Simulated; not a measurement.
In DFT-PBE with PAW potentials, CdS in the zinc blende structure (F-43m) relaxes to a = 5.927 Å. S has 4 nearest neighbours from 2.57 Å (tetrahedral); Cd has 4 nearest neighbours from 2.57 Å (tetrahedral). Against the elements it lies at -0.66 eV/atom, with no fitted shifts.

The Kohn–Sham gap is 1.04 eV (direct). The valence maximum lies at Γ and the conduction minimum at Γ. The screened hybrid HSE06 puts the gap at 2.04 eV. Gap from PBE with spin–orbit coupling: 1.02 eV. Electrons at the band edge weigh 0.12 mₑ (isotropic).

An equation-of-state fit gives a bulk modulus of 534 kbar. The relaxed-ion elastic constants in GPa are C11 = 66.6, C12 = 46.9, C44 = 25.8. The elastic constants imply a Debye temperature near 220 K. Perturbation theory gives ε∞ = 6.24. Letting the ions move raises it to ε0 = 10.3. Born charges are S -2.23, Cd +2.23 e. The phonon dispersion is stable (no imaginary branch). Without the LO–TO term the highest mode at Γ lies at 216 cm^-1. Bader charges are S -0.86, Cd +0.86 e.

Measured, for comparison: gap (eV) 2.48 [0 K or low temperature; 4 K; as given in arXiv:1206.3780] against 1.04 (1.02 with spin–orbit coupling); HSE06 2.04; a (Å) 5.832 [room temperature; as given in arXiv:1206.3780] against 5.927. The calculation is for a static lattice.

The PBE relaxation kept the symmetry of its start. The references are the lowest solids computed at this level, not always the standard phases. Scalar-relativistic: spin–orbit coupling is off unless named, which matters more the heavier the elements.

Potentials: the later of the program's two PAW sets.
